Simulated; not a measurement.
According to PBEsol (plane waves, PAW), AlNi in the CsCl type structure (Pm-3m) relaxes to a = 2.862 Å. Against the elements it lies at -0.67 eV/atom, with no fitted shifts.

Electronic character: metallic (no gap). The magnetic state found is non-magnetic (starting moments vanished).

The bulk modulus is 173 GPa. The relaxed-ion elastic constants in GPa are C11 = 224, C12 = 147, C44 = 128. The elastic constants imply a Debye temperature near 529 K. The highest mode at Γ lies at 9.06 THz.

Measured, for comparison: a (Å) 2.882 [static lattice; 0 K; as given in H. Levämäki, M. P. J. Punkkinen, K. Kokko et al., Physical Review B (2014), arXiv:1402.3671] against 2.862; B₀ (GPa) 156 [room temperature; as given in arXiv:1910.09660] against 173; ΔH_f (eV/atom) -0.64 [room temperature; 298 K; as given in Amanda Wang, Ryan Kingsbury, Matthew McDermott et al., Scientific Reports (2021), doi:10.1038/s41598-021-94550-5] against -0.67. The calculation is for a static lattice.

Symmetry was held in the PBEsol relaxation; of distortions, only those at the zone centre were tested. The workflow began spin-polarised and lost its moments. As this level gives no gap, shear constants depend on the k-mesh and smearing (Fermi–Dirac, 0.1 eV here). As this level gives no gap, phonon frequencies hold no LO–TO term and depend on the k-mesh and smearing (Fermi–Dirac, 0.1 eV here). The references are the lowest solids computed at this level, not always the standard phases.

Potentials: the later of the program's two PAW sets.
